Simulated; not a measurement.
Task: MgSe (rock salt, Fm-3m) is relaxed with PBE (plane waves, PAW). What lattice parameters of the conventional cell result?

Result: a = 5.508 Å.

Task: Is it a metal or does it have a gap at this level?

Result: A gap of 1.77 eV, indirect.

Measured, for comparison: a (Å) 5.460 [room temperature; as given in M J Lucero, T M Henderson, G E Scuseria, Journal of Physics Condensed Matter (2012), arXiv:1111.4515] against 5.508. The calculation is for a static lattice.

The PBE relaxation kept the symmetry of its start. The volume moved by -28 % from the start of the relaxation. Spin–orbit coupling is left out wherever it is not named.

Potentials: the later of the program's two PAW sets.
